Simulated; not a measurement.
Data:

CdO:
```xyz
2
Lattice="0.0000 2.3175 2.3175 2.3175 0.0000 2.3175 2.3175 2.3175 0.0000" Properties=species:S:1:pos:R:3 pbc="T T T"
Cd     0.0000     0.0000     0.0000
O      2.3175     2.3175     2.3175
```

This is the LDA-relaxed structure.

Q: All from plane-wave PAW LDA, unless another level is named. Give the Debye temperature from the elastic constants.

A: 355 K.

Q: Predict the highest zone-centre frequency.

A: 268 cm⁻¹.

Space group Fm-3m (rock salt). Symmetry was held in the LDA relaxation. The measured gap is 0.84 eV (lower of two indirect gaps; 0 K or low temperature; 100 K; as given in E. Menéndez-Proupin, G. Gutiérrez, E. Palmero et al., Physical Review B (2004), arXiv:cond-mat/0405700), which this level misses. As this level gives no gap, shear constants depend on the k-mesh and smearing (Fermi–Dirac, 0.1 eV here). As this level gives no gap, phonon frequencies hold no LO–TO term and depend on the k-mesh and smearing (Fermi–Dirac, 0.1 eV here).

Potentials: the earlier of the program's two PAW sets. The files were generated under PBE; for other functionals the program regenerates the frozen cores, and for LDA and PBEsol the local potential too.
